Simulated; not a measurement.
We consider chalcopyrite CdSnP2, described by PBE-D4 (PAW).

Numerical settings: plane-wave cutoff 520 eV, 8×8×8 k mesh, Fermi–Dirac smearing 0.01 eV, scalar-relativistic PAW data made under PBE.

Shape and atoms are relaxed at each volume.

The direct gap at Γ against volume; x = 100 ln(V/25.216 Å³). One gap is withheld.

```json
[
 {"V (Å³/atom)": "24.208", "x": "-4.08", "gap (eV)": "0.603"},
 {"V (Å³/atom)": "24.712", "x": "-2.02", "gap (eV)": "0.509"},
 {"V (Å³/atom)": "25.216", "x": "0.00", "gap (eV)": "0.418"},
 {"V (Å³/atom)": "25.721", "x": "1.98", "gap (eV)": "0.329"},
 {"V (Å³/atom)": "26.225", "x": "3.92", "gap (eV)": "?"}
]
```

Q: Fit a straight line to the rows shown, give the volume deformation potential and predict the withheld gap.

A: Means of the 4 rows: x̄ = -1.030, ȳ = 0.4647 eV. Σ(x − x̄)(y − ȳ) = -0.9222 and Σ(x − x̄)² = 20.404, so the slope is -0.0452 eV per unit of x, and dE_g/d ln V = -4.5 eV. At x = 3.92: 0.4647 + (-0.0452) × (3.92 − (-1.030)) = 0.241 eV. The run gives 0.243 eV, 0.002 eV above the line.

Measured, for comparison: band gap 1.17 eV (temperature not stated, not corrected to a static lattice, direct or pseudo-direct at Γ; as tabulated in Ghosh et al. (2024), arXiv:2401.16805).

Spin–orbit coupling is not included.

Note: the relaxation could not lower the start's symmetry, so the cell can be a saddle point above a distorted one; the bulk modulus comes from volumes at which shape and atoms were relaxed.

The program is a code for electronic structure.
